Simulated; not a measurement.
# AlSiH (triplet): correlated methods under varied settings at angle Si1–Al2–H3 = 161.8°

Aim: run AlSiH (triplet) at one geometry under a spread of methods and options, and see what each costs and gives.

Program: an electronic-structure code, Gaussian basis. Level of theory: the settings change from run to run. These are calculated values, not measurements.

14 further runs of the same task are left out: 1 for a mislabelled method, 11 that didn't finish, 2 set aside as unsound or not needed.

## Step 1: What is computed

The geometry derives from a PBE0/def2-TZVP stationary point (not a proven minimum). One angle is set to the value named; bond lengths are kept.

3 atoms, charge 0, spin multiplicity 3.

Atoms are counted from 1 here; the program's logs count them from 0.

Bond lengths: Si1–Al2 2.333 Å, Al2–H3 1.599 Å. Angles: Si1–Al2–H3 161.8°.

Geometry (Å):

| atom | x (Å) | y (Å) | z (Å) |
| --- | --- | --- | --- |
| Si1 | 0.16175 | 0.00000 | 2.06231 |
| Al2 | -0.20731 | 0.00000 | -0.24178 |
| H3 | 0.04556 | 0.00000 | -1.82053 |

## Step 2: HF/6-31G

Contents of in.yaml:

```yaml
crystal:
  periodic: [false, false, false]
  atoms:
    - {symbol: Si, position_ang: [0.161747, 0.000000, 2.062312]}
    - {symbol: Al, position_ang: [-0.207310, 0.000000, -0.241785]}
    - {symbol: H, position_ang: [0.045563, 0.000000, -1.820527]}
basis:
  gaussian: {orbitals: 6-31G}
magnetization: {spin_polarized: false, initial_magnetization: 2}
hamiltonian: {xc: hf}
output: {forces: true, orbitals: {seedname: orbitals}}
```

Started as:

```
> dft run in.yaml --threads 1 --pin off --events-out ev --progress --plain --max-ram 2393MiB
```

Output:

```text
Functional definition: HF
  name "HF"
  cite "Fock, Z. Phys. 61, 126 (1930) doi:10.1007/BF01340294"
  parent pbe
  exchange = exact_x
  correlation = 0
310 factors; integrals over basis functions are off by at most 1.4e-4 eV
mean field evaluation 1: about -14456.6133 eV, gradient 6.5e0 eV
mean field evaluation 2: about -14456.6161 eV, gradient 6.5e0 eV
mean field evaluation 4: about -14456.9530 eV, gradient 7.1e-1 eV
mean field evaluation 8: about -14456.9570 eV, gradient 2.6e-3 eV
mean field evaluation 16: about -14456.7433 eV, gradient 1.0e0 eV
mean field evaluation 32: about -14456.9390 eV, gradient 4.5e-1 eV
mean field -14456.95702767 eV, -531.2833714893 hartree, gradient 1.9e-5 eV, S^2 2.000000; 0 other end points of the search recorded, 0 dependent functions left out
the calculation of the forces begins
reference -14456.95702767 eV, -531.2833714893 hartree; 15, 13 occupied and 13, 15 virtual orbitals, 310 factors
Total energy: -14456.95702767 eV, -531.2833714893 hartree
Atom 0 at     0.161747     0.000000     2.062312 Å, force     0.057098    -0.000000     1.016009 eV/Å
Atom 1 at    -0.207310     0.000000    -0.241785 Å, force     0.076848     0.000000    -0.889714 eV/Å
Atom 2 at     0.045563     0.000000    -1.820527 Å, force    -0.133946    -0.000000    -0.126295 eV/Å
Dipole moment:    -0.148603     0.000000    -0.634659 e Å
```

Wall time 0.33 s (1 thread of Arm Neoverse V1, shared host).

## Step 3: HF/STO-3G

Changes to in.yaml since step 2:

```diff
@@ -7,5 +7,5 @@
 basis:
-  gaussian: {orbitals: 6-31G}
+  gaussian: {orbitals: STO-3G}
 magnetization: {spin_polarized: false, initial_magnetization: 2}
 hamiltonian: {xc: hf}
-output: {forces: true, orbitals: {seedname: orbitals}}
+output: {orbitals: {seedname: orbitals}}
```

Launched as before.

Output:

```text
Functional definition: HF
  name "HF"
  cite "Fock, Z. Phys. 61, 126 (1930) doi:10.1007/BF01340294"
  parent pbe
  exchange = exact_x
  correlation = 0
197 factors; integrals over basis functions are off by at most 4.9e-5 eV
mean field evaluation 1: about -14285.6352 eV, gradient 1.3e1 eV
mean field evaluation 2: about -14285.6384 eV, gradient 1.3e1 eV
mean field evaluation 4: about -14286.3818 eV, gradient 2.7e0 eV
mean field evaluation 8: about -14286.4278 eV, gradient 5.5e-5 eV
mean field evaluation 16: about -14282.1896 eV, gradient 1.3e0 eV
mean field -14286.42739335 eV, -525.0165230172 hartree, gradient 1.5e-5 eV, S^2 2.000000; 0 other end points of the search recorded, 0 dependent functions left out
reference -14286.42739335 eV, -525.0165230172 hartree; 15, 13 occupied and 4, 6 virtual orbitals, 197 factors
Total energy: -14286.42739335 eV, -525.0165230172 hartree
```

It took 0.09 s on 1 thread of Arm Neoverse V1, shared host.

## Step 4: NEVPT2(2,4)/6-31G

Changes to in.yaml since step 3:

```diff
@@ -7,5 +7,5 @@
 basis:
-  gaussian: {orbitals: STO-3G}
+  gaussian: {orbitals: 6-31G}
 magnetization: {spin_polarized: false, initial_magnetization: 2}
-hamiltonian: {xc: hf}
-output: {orbitals: {seedname: orbitals}}
+correlation: {method: sc_nevpt2, electrons: outside_noble_gas, active_space: {window: {electrons: 2, orbitals: 4}}}
+scf: {lower_state_search: off}
```

The command is unchanged.

Output, shortened:

```text
Functional definition: HF
  name "HF"
  cite "Fock, Z. Phys. 61, 126 (1930) doi:10.1007/BF01340294"
  parent pbe
[...]
310 factors; integrals over basis functions are off by at most 1.4e-4 eV
[...]
mean field -14456.95702767 eV, -531.2833714893 hartree, gradient 1.1e-6 eV, S^2 2.000000; 0 other end points of the search recorded, 0 dependent functions left out
reference -14456.95702767 eV, -531.2833714893 hartree; 15, 13 occupied and 13, 15 virtual orbitals, 310 factors
state -14457.12493614 eV, -531.2895420118 hartree
state -14457.12493614 eV, -531.2895420118 hartree; corrected -14458.72190016 eV, -531.3482293570 hartree
Total energy: -14458.72190016 eV, -531.3482293570 hartree
Checks for a lower state left out: stability, starts, cluster_reference, orbital_swaps, neighbouring_geometries, increment
```

Wall time 0.3 s (1 thread of Arm Neoverse V1, shared host).

From the report: 8 determinants; active occupations 0.98, 0.98, 0.02, 0.02.

## Step 5: CCSDT on ROHF/6-31G

Changes to in.yaml since step 4:

```diff
@@ -9,3 +9,2 @@
 magnetization: {spin_polarized: false, initial_magnetization: 2}
-correlation: {method: sc_nevpt2, electrons: outside_noble_gas, active_space: {window: {electrons: 2, orbitals: 4}}}
-scf: {lower_state_search: off}
+correlation: {method: ccsdt, electrons: outside_noble_gas}
```

Launched as before.

Output, shortened:

```text
Functional definition: HF
  name "HF"
  cite "Fock, Z. Phys. 61, 126 (1930) doi:10.1007/BF01340294"
  parent pbe
[...]
544 factors; integrals over basis functions are off by at most 7.7e-8 eV
[...]
mean field -14456.95710332 eV, -531.2833742697 hartree, gradient 1.1e-6 eV, S^2 2.000000; 6 other end points of the search recorded, 0 dependent functions left out
[...]
determinant -14456.95710332 eV, -531.2833742697 hartree, with singles and doubles -14459.28198152 eV, -531.3688119677 hartree
determinant -14455.23606433 eV, -531.2201272533 hartree, with singles and doubles -14457.95097163 eV, -531.3198982562 hartree
determinant -14455.22728782 eV, -531.2198047223 hartree, with singles and doubles -14457.93654899 eV, -531.3193682342 hartree
determinant -14455.04758839 eV, -531.2132008900 hartree, with singles and doubles -14456.99249325 eV, -531.2846748254 hartree
determinant -14454.61674626 eV, -531.1973677341 hartree, with singles and doubles -14456.66710462 eV, -531.2727170138 hartree
10 core orbitals not correlated: weight in the atoms' cores, before any rotation towards them, 1.000 or more for the frozen orbitals, at most 0.000 for the correlated occupied ones
reference -14456.95710332 eV, -531.2833742697 hartree; 5, 3 occupied and 13, 15 virtual orbitals, 544 factors
second order -1.68964669 eV of doubles, -0.02741243 eV of singles
cycle   1  -2.08895677 eV  change   -3.7e-1 eV  update   8.8e-2
[...]
cycle  21  -2.43448384 eV  change    5.7e-7 eV  update   5.3e-7
Total energy: -14459.39158716 eV, -531.3728399005 hartree
```

Run time: 2.3 s. Hardware: 1 thread of Arm Neoverse V1, shared host.

From the report: correlation -2.4345 eV; T1 0.034; largest double amplitude 0.09.

## Step 6: BCCD(T) on UHF/6-31G*

Contents of in.yaml:

```yaml
crystal:
  periodic: [false, false, false]
  atoms:
    - {symbol: Si, position_ang: [0.161747, 0.000000, 2.062312]}
    - {symbol: Al, position_ang: [-0.207310, 0.000000, -0.241785]}
    - {symbol: H, position_ang: [0.045563, 0.000000, -1.820527]}
basis:
  gaussian: {orbitals: "6-31G*"}
magnetization: {spin_polarized: true, initial_magnetization: 2}
correlation: {method: bccd_t, electrons: valence}
```

Launched as before.

Output, shortened:

```text
Functional definition: HF
  name "HF"
  cite "Fock, Z. Phys. 61, 126 (1930) doi:10.1007/BF01340294"
  parent pbe
[...]
362 factors; integrals over basis functions are off by at most 1.2e-3 eV
[...]
mean field -14457.78883675 eV, -531.3139399095 hartree, gradient 2.8e-6 eV, S^2 2.056733; 12 other end points of the search recorded, 0 dependent functions left out
determinant -14457.78883675 eV, -531.3139399095 hartree, with singles and doubles -14461.34940178 eV, -531.4447882609 hartree
determinant -14456.29770452 eV, -531.2591418105 hartree, with singles and doubles -14459.73311813 eV, -531.3853909323 hartree
determinant -14456.17820117 eV, -531.2547501434 hartree, with singles and doubles -14459.66632850 eV, -531.3829364584 hartree
determinant -14455.87535716 eV, -531.2436208314 hartree, with singles and doubles -14459.17600123 eV, -531.3649172636 hartree
determinant -14455.40885843 eV, -531.2264773191 hartree, with singles and doubles -14458.77086852 eV, -531.3500289112 hartree
determinant -14455.21805000 eV, -531.2194652389 hartree, with singles and doubles -14458.38142514 eV, -531.3357171309 hartree
determinant -14454.67957244 eV, -531.1996765534 hartree, with singles and doubles -14457.86044879 eV, -531.3165716032 hartree
determinant -14454.48554687 eV, -531.1925462451 hartree, with singles and doubles -14458.41501549 eV, -531.3369515534 hartree
10 core orbitals not correlated: weight in the atoms' cores, before any rotation towards them, 1.000 or more for the frozen orbitals, at most 0.000 for the correlated occupied ones
reference -14457.78883675 eV, -531.3139399095 hartree; 5, 3 occupied and 25, 27 virtual orbitals, 362 factors
second order -2.73844114 eV of doubles, -0.00000000 eV of singles
cycle   1  -3.55558866 eV  change    5.0e-3 eV  update   1.6e-2
[...]
cycle  13  -3.55062371 eV  change   -1.5e-6 eV  update   5.4e-6
perturbative correction -0.17225418 eV, -0.0063302242 hartree
Total energy: -14461.51171464 eV, -531.4507531483 hartree
```

Run time: 2.8 s. Hardware: 1 thread of Arm Neoverse V1, shared host.

From the report: ⟨S²⟩ of the determinant 2.057 (pure triplet: 2.00); correlation -3.7229 eV; largest double amplitude 0.07.

## Step 7: CASSCF(2,6)/6-31G

Contents of in.yaml:

```yaml
crystal:
  periodic: [false, false, false]
  atoms:
    - {symbol: Si, position_ang: [0.161747, 0.000000, 2.062312]}
    - {symbol: Al, position_ang: [-0.207310, 0.000000, -0.241785]}
    - {symbol: H, position_ang: [0.045563, 0.000000, -1.820527]}
basis:
  gaussian: {orbitals: 6-31G}
magnetization: {spin_polarized: false, initial_magnetization: 2}
correlation: {active_space: {window: {electrons: 2, orbitals: 6}}}
output: {forces: true}
```

Launched as before.

Output, shortened:

```text
Functional definition: HF
  name "HF"
  cite "Fock, Z. Phys. 61, 126 (1930) doi:10.1007/BF01340294"
  parent pbe
[...]
310 factors; integrals over basis functions are off by at most 1.4e-4 eV
[...]
mean field -14456.95702767 eV, -531.2833714893 hartree, gradient 1.1e-6 eV, S^2 2.000000; 2 other end points of the search recorded, 0 dependent functions left out
reference -14456.95702767 eV, -531.2833714893 hartree; 15, 13 occupied and 13, 15 virtual orbitals, 310 factors
state -14457.13230536 eV, -531.2898128259 hartree
[...]
Total energy: -14457.13230536 eV, -531.2898128259 hartree
Atom 0 at     0.161747     0.000000     2.062312 Å, force     0.028741     0.000000     0.955097 eV/Å
Atom 1 at    -0.207310     0.000000    -0.241785 Å, force     0.140129    -0.000000    -0.877356 eV/Å
Atom 2 at     0.045563     0.000000    -1.820527 Å, force    -0.168871     0.000000    -0.077741 eV/Å
Dipole moment:    -0.124851    -0.000000    -0.499494 e Å
```

It took 1.2 s on 1 thread of Arm Neoverse V1, shared host.

From the report: 36 determinants; active occupations 0.98, 0.98, 0.02, 0.02, 0.00, 0.00.

## Step 8: CCSD on UHF/6-31G

Contents of in.yaml:

```yaml
crystal:
  periodic: [false, false, false]
  atoms:
    - {symbol: Si, position_ang: [0.161747, 0.000000, 2.062312]}
    - {symbol: Al, position_ang: [-0.207310, 0.000000, -0.241785]}
    - {symbol: H, position_ang: [0.045563, 0.000000, -1.820527]}
basis:
  gaussian: {orbitals: 6-31G}
magnetization: {spin_polarized: true, initial_magnetization: 2}
correlation: {method: ccsd, electrons: outside_noble_gas}
```

Launched as before.

Output, shortened:

```text
Functional definition: HF
  name "HF"
  cite "Fock, Z. Phys. 61, 126 (1930) doi:10.1007/BF01340294"
  parent pbe
[...]
310 factors; integrals over basis functions are off by at most 1.4e-4 eV
[...]
mean field -14457.00732979 eV, -531.2852200582 hartree, gradient 2.3e-6 eV, S^2 2.017098; 16 other end points of the search recorded, 0 dependent functions left out
determinant -14457.00732979 eV, -531.2852200582 hartree, with singles and doubles -14459.28307550 eV, -531.3688521707 hartree
determinant -14455.76216407 eV, -531.2394610620 hartree, with singles and doubles -14457.93653981 eV, -531.3193678968 hartree
determinant -14455.59598862 eV, -531.2333542268 hartree, with singles and doubles -14457.86603300 eV, -531.3167768192 hartree
determinant -14455.06703636 eV, -531.2139155899 hartree, with singles and doubles -14456.99248658 eV, -531.2846745804 hartree
[...]
determinant -14454.32914350 eV, -531.1867985273 hartree, with singles and doubles -14456.34944535 eV, -531.2610432509 hartree
determinant -14453.88193198 eV, -531.1703638073 hartree, with singles and doubles -14455.82966592 eV, -531.2419417094 hartree
determinant -14453.74550356 eV, -531.1653501553 hartree, with singles and doubles -14456.37873684 eV, -531.2621196935 hartree
determinant -14453.68587954 eV, -531.1631590128 hartree, with singles and doubles -14455.81291077 eV, -531.2413259690 hartree
10 core orbitals not correlated: weight in the atoms' cores, before any rotation towards them, 1.000 or more for the frozen orbitals, at most 0.000 for the correlated occupied ones
reference -14457.00732979 eV, -531.2852200582 hartree; 5, 3 occupied and 13, 15 virtual orbitals, 310 factors
second order -1.66239278 eV of doubles, -0.00000000 eV of singles
cycle   1  -2.27572761 eV  change    1.8e-5 eV  update   2.3e-3
[...]
cycle  10  -2.27633411 eV  change   -5.5e-6 eV  update   5.1e-6
Total energy: -14459.28366390 eV, -531.3688737938 hartree
```

Run time: 1.7 s. Hardware: 1 thread of Arm Neoverse V1, shared host.

From the report: ⟨S²⟩ of the determinant 2.017 (pure triplet: 2.00); correlation -2.2763 eV; T1 0.036; largest double amplitude 0.08.

## Step 9: CCSD(T) on ROHF/def2-mTZVP

Contents of in.yaml:

```yaml
crystal:
  periodic: [false, false, false]
  atoms:
    - {symbol: Si, position_ang: [0.161747, 0.000000, 2.062312]}
    - {symbol: Al, position_ang: [-0.207310, 0.000000, -0.241785]}
    - {symbol: H, position_ang: [0.045563, 0.000000, -1.820527]}
basis:
  gaussian: {orbitals: def2-mTZVP}
magnetization: {spin_polarized: false, initial_magnetization: 2}
correlation: {method: ccsd_t, electrons: valence}
```

Same command.

Output, shortened:

```text
Functional definition: HF
  name "HF"
  cite "Fock, Z. Phys. 61, 126 (1930) doi:10.1007/BF01340294"
  parent pbe
[...]
410 factors; integrals over basis functions are off by at most 9.0e-4 eV
[...]
mean field -14458.46373185 eV, -531.3387418466 hartree, gradient 1.8e-6 eV, S^2 2.000000; 9 other end points of the search recorded, 0 dependent functions left out
[...]
determinant -14458.46373185 eV, -531.3387418466 hartree, with singles and doubles -14461.96963754 eV, -531.4675815044 hartree
determinant -14456.65341702 eV, -531.2722140039 hartree, with singles and doubles -14460.37991448 eV, -531.4091602597 hartree
determinant -14456.65244942 eV, -531.2721784452 hartree, with singles and doubles -14460.38245491 eV, -531.4092536185 hartree
determinant -14456.58954416 eV, -531.2698667196 hartree, with singles and doubles -14459.79936024 eV, -531.3878252847 hartree
determinant -14456.05483499 eV, -531.2502165201 hartree, with singles and doubles -14459.38899097 eV, -531.3727444922 hartree
determinant -14455.89925505 eV, -531.2444990627 hartree, with singles and doubles -14459.55526326 eV, -531.3788548863 hartree
10 core orbitals not correlated: weight in the atoms' cores, before any rotation towards them, 1.000 or more for the frozen orbitals, at most 0.000 for the correlated occupied ones
reference -14458.46373185 eV, -531.3387418466 hartree; 5, 3 occupied and 32, 34 virtual orbitals, 410 factors
second order -2.73077786 eV of doubles, -0.04744573 eV of singles
cycle   1  -3.50590280 eV  change    2.9e-6 eV  update   1.4e-3
[...]
cycle   9  -3.50614386 eV  change   -2.2e-6 eV  update   6.1e-6
perturbative correction -0.15888759 eV, -0.0058390112 hartree
Total energy: -14462.12876330 eV, -531.4734292682 hartree
```

Run time: 2.7 s. Hardware: 1 thread of Arm Neoverse V1, shared host.

From the report: correlation -3.6650 eV; T1 0.030; largest double amplitude 0.07.

## Step 10: CISD/def2-SVPD

Changes to in.yaml since step 9:

```diff
@@ -7,4 +7,4 @@
 basis:
-  gaussian: {orbitals: def2-mTZVP}
+  gaussian: {orbitals: def2-SVPD}
 magnetization: {spin_polarized: false, initial_magnetization: 2}
-correlation: {method: ccsd_t, electrons: valence}
+correlation: {active_space: {ras: {orbitals: [3, 2, 41], electrons: 8, max_holes: 2, max_particles: 2}, fixed_orbitals: true}}
```

Launched as before.

Output:

```text
Functional definition: HF
  name "HF"
  cite "Fock, Z. Phys. 61, 126 (1930) doi:10.1007/BF01340294"
  parent pbe
  exchange = exact_x
  correlation = 0
521 factors; integrals over basis functions are off by at most 9.4e-4 eV
mean field evaluation 1: about -14453.4894 eV, gradient 7.2e0 eV
mean field evaluation 2: about -14453.4917 eV, gradient 7.2e0 eV
mean field evaluation 4: about -14453.9749 eV, gradient 7.5e-1 eV
mean field evaluation 8: about -14453.9812 eV, gradient 2.6e-1 eV
mean field -14453.98239816 eV, -531.1740558711 hartree, gradient 5.0e-6 eV, S^2 2.000000; 0 other end points of the search recorded, 0 dependent functions left out
reference -14453.98239816 eV, -531.1740558711 hartree; 15, 13 occupied and 41, 43 virtual orbitals, 521 factors
state -14457.95718652 eV, -531.3201266493 hartree
Total energy: -14457.95718652 eV, -531.3201266493 hartree
```

It took 2.1 s on 1 thread of Arm Neoverse V1, shared host.

From the report: 71,492 determinants.

## Step 11: All runs side by side

Where basis and cores are those of an earlier FCI/6-31G run (-14459.3987 eV), and the state is the same kind, the miss against it is given.

```csv
level,correlated,functions,energy (eV),from FCI (meV),time
HF/6-31G,,28,-14456.9570,2441.6,0.33 s
HF/STO-3G,,19,-14286.4274,,0.09 s
"NEVPT2(2,4)/6-31G",outside noble gas,28,-14458.7219,676.8,0.3 s
CCSDT on ROHF/6-31G,outside noble gas,28,-14459.3916,7.1,2.3 s
BCCD(T) on UHF/6-31G*,valence,40,-14461.5117,,2.8 s
"CASSCF(2,6)/6-31G",,28,-14457.1323,2266.4,1.2 s
CCSD on UHF/6-31G,outside noble gas,28,-14459.2837,115.0,1.7 s
CCSD(T) on ROHF/def2-mTZVP,valence,47,-14462.1288,,2.7 s
CISD/def2-SVPD,outside noble gas,56,-14457.9572,,2.1 s
```

## Step 12: What came out

```
quantity                         value
    runs                             9
quickest             HF/STO-3G, 0.09 s
 slowest  BCCD(T) on UHF/6-31G*, 2.8 s
```

Total energies in different bases, with other cores or another treatment of relativity can't be set against each other. BCCD(T) on UHF/6-31G* took 31 times as long as HF/STO-3G; the jobs differ in more than the method. Among the correlated runs with a miss given, it spans +7 to +677 meV. Hartree-Fock, CASSCF and CASCI lack dynamic correlation by design.
